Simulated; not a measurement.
**AlH₄ (doublet): inputs that go wrong at distance Al1–H5 = 1.965 Å**

2 inputs are run for AlH₄ (doublet) as typed; the log has to tell whether the result can be used and what must change.

Program: an electronic-structure code, Gaussian basis. Level of theory: the settings change from run to run. These are calculated values, not measurements.

32 further runs of the same task are left out: 8 for a known fault of the program, 2 for a mislabelled method, 17 that didn't finish, 5 set aside as unsound or not needed.

## 1. The system

The geometry derives from a PBE0/def2-TZVP stationary point (not a proven minimum). One bond is set to the value named and the two fragments are kept rigid.

5 atoms, charge 0, spin multiplicity 2.

Atoms are counted from 1 here; the program's logs count them from 0.

Bond lengths: Al1–H4 1.595 Å, Al1–H5 1.965 Å, H2–H3 0.766 Å. Angles: H4–Al1–H5 120.0°.

## 2. Try 1

The input, in.yaml:

```yaml
crystal:
  periodic: [false, false, false]
  atoms:
    - {symbol: Al, position_ang: [-0.065869, 0.010536, -0.132268]}
    - {symbol: H, position_ang: [0.442720, 0.012191, 1.986272]}
    - {symbol: H, position_ang: [-0.323068, 0.001483, 1.956889]}
    - {symbol: H, position_ang: [0.727299, 1.393699, -0.188297]}
    - {symbol: H, position_ang: [0.916308, -1.689417, -0.214196]}
basis:
  gaussian: {orbitals: 6-31G}
magnetization: {spin_polarized: false, initial_magnetization: 1}
correlation: {method: fic_nevpt4_sd, electrons: valence, active_space: {window: {electrons: 1, orbitals: 2}, states: [{multiplicity: 2, weights: [1, 0.5, 1]}], root: 0}}
```

On the command line:

```console
dft run in.yaml --threads 1 --pin off --events-out ev --progress --plain --max-ram 2393MiB
```

Standard output:

```text
Functional definition: HF
  name "HF"
  cite "Fock, Z. Phys. 61, 126 (1930) doi:10.1007/BF01340294"
  parent pbe
  exchange = exact_x
  correlation = 0
466 factors; integrals over basis functions are off by at most 8.5e-8 eV
mean field evaluation 1: about -6641.1981 eV, gradient 8.7e0 eV
mean field evaluation 2: about -6641.1993 eV, gradient 8.7e0 eV
mean field evaluation 4: about -6641.9310 eV, gradient 4.4e-1 eV
mean field evaluation 8: about -6641.9356 eV, gradient 4.8e-4 eV
mean field -6641.93562060 eV, -244.0866319915 hartree, gradient 4.5e-6 eV, S^2 0.750000; 0 other end points of the search recorded, 0 dependent functions left out
reference -6641.93562060 eV, -244.0866319915 hartree; 9, 8 occupied and 12, 13 virtual orbitals, 466 factors
Error: 3 states are sought, and the space of determinants holds 2 states of this symmetry and spin
```

It took 0.15 s on 1 thread of Arm Neoverse V2, shared host.

**Diagnosis.** The run stopped with an error. It says: «3 states are sought, and the space of determinants holds 2 states of this symmetry and spin». Cure: ask for fewer states or enlarge the space.

## 3. Try 2

The input, in.yaml:

```yaml
crystal:
  periodic: [false, false, false]
  atoms:
    - {symbol: Al, position_ang: [-0.065869, 0.010536, -0.132268]}
    - {symbol: H, position_ang: [0.442720, 0.012191, 1.986272]}
    - {symbol: H, position_ang: [-0.323068, 0.001483, 1.956889]}
    - {symbol: H, position_ang: [0.727299, 1.393699, -0.188297]}
    - {symbol: H, position_ang: [0.916308, -1.689417, -0.214196]}
basis:
  gaussian: {orbitals: 6-31G}
magnetization: {spin_polarized: true, initial_magnetization: 2}
correlation: {method: mp2, electrons: outside_noble_gas}
output: {forces: true}
```

The command is unchanged.

Standard output:

```text
Error: a molecule whose nuclei and cores have a total charge of 17 cannot have a net charge of 0 together with 2 unpaired electrons
```

It took 0.03 s on 1 thread of Arm Neoverse V2, shared host.

Diagnosis: The run was refused. The number of unpaired electrons doesn't fit the electron count. Cure: make charge and initial_magnetization agree.

## 4. How the runs ended

```
try                  level                ended                                                                                        cause    time
  1  NEVPT4(SD)(1,2)/6-31G  stopped by an error  3 states are sought, and the space of determinants holds 2 states of this symmetry and spin  0.15 s
  2       MP2 on UHF/6-31G              refused                              the number of unpaired electrons doesn't fit the electron count  0.03 s
```

1 stopped by an error, 1 refused.
